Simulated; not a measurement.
# OH (SMILES [OH]) at 6 levels

Aim: a comparison of 6 runs (UB3LYP/cc-pVDZ, UCAM-B3LYP/cc-pVDZ, UPBE/cc-pVDZ, RPA@PBE/cc-pVDZ, UMP2/3-21G, UCCSD(T)/cc-pVDZ) of OH. 

The calculation is run with an electronic-structure code.

62 further runs of the same task are left out: 62 set aside as unsound or not needed.

**What is known from experiment.**

The best established values for the free radical concern the A ²Σ⁺–X ²Π transition. Comb-referenced laser-induced fluorescence on a cold molecular beam puts the v = 0 origin of A at 971954529.2 MHz for ¹⁶OH and at 973940524.8 MHz for ¹⁶OD, the latter with errors of 0.021 and 0.062 MHz [1]. These are origins of an effective Hamiltonian written in N². The stretch is softer in A than in X, so zero-point energy lowers the origin by roughly 280 cm⁻¹ in OH and 200 cm⁻¹ in OD relative to the difference between the potential minima.

For OD, a fit to earlier term values gives 32528.873 cm⁻¹, counted from the lowest X level [2]. This is about 42 cm⁻¹ above the beam value because the zero of energy differs.

The rotational constants of A (v = 0) are 508601.5809 ± 0.0053 MHz for OH and 271124.841 ± 0.013 MHz for OD [1]. For X (v = 0), a global fit from earlier work gives 555661.4693 and 296158.6891 MHz [1], while another set based on earlier data has 18.5504 and 9.8831 cm⁻¹ [2]. The two OH values differ by about 0.016 cm⁻¹, probably through the form of the Hamiltonian. The spin-orbit constant of X in OH, also from earlier data, is −139.0746 cm⁻¹ [2].

Hyperfine constants of A (v = 0) come from fits that join the beam lines to earlier splittings. For the proton, b_F is 772.077 ± 0.026 MHz and c is 161.732 ± 0.068 MHz; for the deuteron they are 118.468 ± 0.020 and 24.863 ± 0.056 MHz, with eQq₀ = 0.277 ± 0.026 MHz [1]. The ratios of H to D, near 6.5, are those expected from the nuclear moments.

The D ²Σ⁻ state was measured by vacuum-ultraviolet Fourier-transform absorption in discharges through water vapour and helium. Counted from the lowest X level, its v = 0 and v = 1 origins are 81798.3457 ± 0.0084 and 84361.745 ± 0.033 cm⁻¹ in OH, and 81904.8700 ± 0.0092 and 83813.5024 ± 0.0059 cm⁻¹ in OD [2]. The vibrational intervals are thus 2563.40 and 1908.63 cm⁻¹. In OD, B is 8.22893 ± 0.00045 cm⁻¹ for v = 0 and 8.0568 ± 0.0059 cm⁻¹ for v = 1 [2].

Matrix values are less direct. The OH stretch lies at 3548.5 cm⁻¹ in irradiated, carbon-doped solid argon at 10 K [4]. A harmonic frequency for the free radical should be roughly 190 cm⁻¹ higher, mostly through anharmonicity, with some 20 cm⁻¹ due to the matrix. In solid neon at 7 K, OH from photolysed trace water shows sharp lines at 308 and 283 nm [3], which match the 0–0 and 1–0 bands of A–X.

The most doubtful value for structural comparison is B = 15.201 ± 0.014 cm⁻¹ for D (v = 0) in OH, a locally perturbed level fitted with higher-order terms [2]. It is about two per cent below what mass scaling from OD gives.

Sources

[1] "Precision spectra of $A\, ^2\Sigma^+,v'=0 \leftarrow X\, ^2\Pi_{3/2},v''=0,J''=3/2$ transitions in $^{16}$OH and $^{16}$OD" (2018, arXiv:1805.10194)
[2] "High-resolution one-photon absorption spectroscopy of the $D\,{}^2\Sigma^- \leftarrow X\,{}^2\Pi$ system of radical OH and OD" (2017, arXiv:1709.02509)
[3] "Can neutral and ionized PAHs be carriers of the UV extinction bump and the diffuse interstellar bands?" (2011, arXiv:1108.2972)
[4] "Laboratory experiments on the low temperature formation of carbonaceous grains in the ISM" (2017, arXiv:1710.08445)

This is context; the session makes no direct comparison.

### Step 1. The molecule

OH has 2 atoms, charge 0, and is taken as a doublet. As SMILES, `[OH]`. The H2–O1 distance was set to 2.409 Å, away from the relaxed value.

### Step 2. A single-point energy at UB3LYP/cc-pVDZ (run 1)

input.yaml

```yaml
crystal:
  periodic: [false, false, false]
  atoms:
    - {symbol: O, position_ang: [1.647053, -0.527311, 0.849706]}
    - {symbol: H, position_ang: [-0.411770, 0.131830, -0.212430]}
basis:
  gaussian:
    orbitals: cc-pVDZ
hamiltonian:
  xc: {name: B3LYP}
total_charge: 0
magnetization:
  spin_polarized: true
  initial_magnetization: 1
accuracy: high
```

On the command line:

```console
$ dft run input.yaml --threads 1 --pin off --max-ram 2610MiB --events-out events.jsonl --progress --plain --runs-dir runs
```

The program printed:

```text
Warning: RAYON_NUM_THREADS=1 ignored (pool sized by the plan → 1); use --threads N
Functional definition: B3LYP
  name "B3LYP"
  parameter a0 = 0.2
  parameter ax = 0.72
  parameter ac = 0.81
  exchange = (1 - a0 - ax)*slater_x + ax*b88_x + a0*exact_x
  correlation = (1 - ac)*vwn_rpa_c + ac*lyp_c
284 factors; integrals over basis functions are off by at most 3.3e-9 eV
mean field evaluation 1: about -2047.9650 eV, gradient 2.9e1 eV
mean field evaluation 2: about -2025.1315 eV, gradient 6.4e1 eV
mean field evaluation 4: about -2055.6694 eV, gradient 3.2e0 eV
mean field evaluation 8: about -2056.5445 eV, gradient 3.9e-1 eV
mean field evaluation 16: about -2056.5458 eV, gradient 4.2e-5 eV
mean field evaluation 32: about -2056.5458 eV, gradient 1.8e-2 eV
mean field evaluation 64: about -2055.8732 eV, gradient 1.0e-1 eV
mean field -2056.54578010 eV, -75.5766634419 hartree, gradient 3.1e-8 eV, S^2 1.644816; 7 other end points of the search recorded, 0 dependent functions left out
reference -2056.54580145 eV, -75.5766642266 hartree; 5, 4 occupied and 14, 15 virtual orbitals, 284 factors
Total energy: -2056.54580145 eV, -75.5766642266 hartree
```

It took 2.2 s on 1 thread of Arm Neoverse V2, shared host.

### Step 3. The energy at UCAM-B3LYP/cc-pVDZ (run 2)

molecule.yaml

```yaml
crystal:
  periodic: [false, false, false]
  atoms:
    - {symbol: O, position_ang: [1.647053, -0.527311, 0.849706]}
    - {symbol: H, position_ang: [-0.411770, 0.131830, -0.212430]}
basis:
  gaussian:
    orbitals: cc-pVDZ
magnetization:
  spin_polarized: true
  initial_magnetization: 1
hamiltonian:
  xc: {name: CAM-B3LYP}
accuracy: high
```

On the command line:

```console
$ dft run molecule.yaml --threads 1 --pin off --max-ram 2610MiB --events-out events.jsonl --progress --plain --runs-dir runs
```

The program printed, cut to the lines that bear on the results:

```text
Warning: RAYON_NUM_THREADS=1 ignored (pool sized by the plan → 1); use --threads N
Functional definition: CAM-B3LYP
  name "CAM-B3LYP"
[...]
284 factors; integrals over basis functions are off by at most 3.3e-9 eV
116 factors; integrals over basis functions are off by at most 2.2e-9 eV
[...]
mean field -2055.79116782 eV, -75.5489319522 hartree, gradient 4.7e-8 eV, S^2 1.667749; 7 other end points of the search recorded, 0 dependent functions left out
reference -2055.79117818 eV, -75.5489323328 hartree; 5, 4 occupied and 14, 15 virtual orbitals, 284 factors
Total energy: -2055.79117818 eV, -75.5489323328 hartree
```

Run time: 2.5 s. Hardware: 1 thread of Arm Neoverse V2, shared host.

Runs 3 to 5 aren't shown in full; the table further down has their settings and results.

### Step 4. The energy at UCCSD(T)/cc-pVDZ (run 6)

Edit input.yaml of step 2 so:

```diff
@@ -8,5 +8,2 @@
     orbitals: cc-pVDZ
-hamiltonian:
-  xc: {name: B3LYP}
-total_charge: 0
 magnetization:
@@ -14,2 +11,7 @@
   initial_magnetization: 1
+correlation:
+  method: ccsd_t
+  frozen_orbitals: {H: 0, O: 1}
+scf:
+  omitted_lower_state_checks: [cluster_reference, increment]
 accuracy: high
```

On the command line:

```console
$ dft run input.yaml --threads 1 --pin off --max-ram 2610MiB --events-out events.jsonl --progress --plain --runs-dir runs
```

The program printed:

```text
Warning: RAYON_NUM_THREADS=1 ignored (pool sized by the plan → 1); use --threads N
[... 18 lines left out ...]
1 core orbitals not correlated: weight in the atoms' cores, before any rotation towards them, 1.000 or more for the frozen orbitals, at most 0.000 for the correlated occupied ones
[... 36 lines left out ...]
Total energy: -2052.04036097 eV, -75.4110923429 hartree
Checks for a lower state left out: cluster_reference, increment
```

Wall time 0.44 s (1 thread of Arm Neoverse V2, shared host).

### Step 5. All runs side by side

```
run               level  frozen core orbitals  energy (Eh)   ⟨S²⟩  wall time
  1      UB3LYP/cc-pVDZ                     –   -75.576664  1.645      2.2 s
  2  UCAM-B3LYP/cc-pVDZ                     –   -75.548932  1.668      2.5 s
  3        UPBE/cc-pVDZ                     –   -75.488766  1.601      1.4 s
  4     RPA@PBE/cc-pVDZ                     1   -75.491467  1.601      1.9 s
  5          UMP2/3-21G                     1   -74.941070  1.730     0.12 s
  6    UCCSD(T)/cc-pVDZ                     1   -75.411092  1.732     0.44 s
```

### Step 6. Outcome

```
                                         quantity         value
                              run 6: total energy  -75.41109 Eh
run 6: correlation energy (1 core orbital frozen)    -119.4 mEh
                            run 6: (T) correction     -0.99 mEh
         run 6: ⟨S²⟩ of the reference determinant         1.732
                             run 6: T1 diagnostic         0.010
```

**Reading.** Totals of different functionals can't be ranked against each other. Spin contamination of the reference: run 6 ⟨S²⟩ = 1.73, run 5 ⟨S²⟩ = 1.73, run 2 ⟨S²⟩ = 1.67, run 1 ⟨S²⟩ = 1.64, run 3 ⟨S²⟩ = 1.60, run 4 ⟨S²⟩ = 1.60. Where it is this large, the reference is a mixture of spin states, and values that rest on it are in doubt. All runs together took 8.6 s, the longest 2.5 s.
